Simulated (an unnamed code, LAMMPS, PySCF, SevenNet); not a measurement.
# Ladder of methods for the lattice constant a of rock-salt LiF

Reference value: 3.972 Å (measured, static lattice: zero-point anharmonic expansion removed, our sources range from 3.964 to 3.974; as tabulated in Mejia-Rodriguez and Trickey (2018), arXiv:1807.09216).

```
level (code)                                     value (Å)
--------------------------------------------  ------------
ionic model catlow1977 (shell model, LAMMPS)         3.915
SevenNet-l3i5                                        4.085
LDA (unnamed code)                                           ___
PBE (unnamed code)                                         4.068
r²SCAN (unnamed code)                                      3.990
MP2 (PySCF)                                   4.033 ± 0.02
CCSD (PySCF)                                           ___
```

**Question.** Complete the blanks.

**Answer.** 
- LDA (unnamed code), value (Å): 3.909
- CCSD (PySCF), value (Å): 4.006 ± 0.02

Errors against the reference: ionic model catlow1977 -1.44 %, SevenNet-l3i5 +2.84 %, LDA -1.59 %, PBE +2.42 %, r²SCAN +0.45 %, MP2 +1.54 %, CCSD +0.86 %.

Leaving aside ionic model catlow1977 (such potentials are often fitted to it): Of the ranked levels r²SCAN (+0.45 %) comes nearest by central value, but the bar of CCSD is too wide to settle the order of these two. Among them SevenNet-l3i5 (+2.84 %) misses by most. Within 2 %: LDA, r²SCAN, MP2, CCSD.

A ± on a computed value is a rough bar: the spread of its extrapolation, a floor set from checks against published values, or a statistical error. MP2 and CCSD leave the Li 1s shell uncorrelated here, and their bars don't cover what that shifts. Cutoffs differ between the levels. The unnamed code's density-functional and Hartree–Fock values are scalar-relativistic unless marked +SOC, with PAW data made under PBE.

Empirical potentials (ionic model catlow1977) are fitted to chosen data: where that held the value shown, agreement is built in, and what lay outside the fit can be far off. Machine-learned potentials (SevenNet-l3i5) are trained on DFT data: a solid inside that data is no test of them.

Differences are worked out from the printed values.
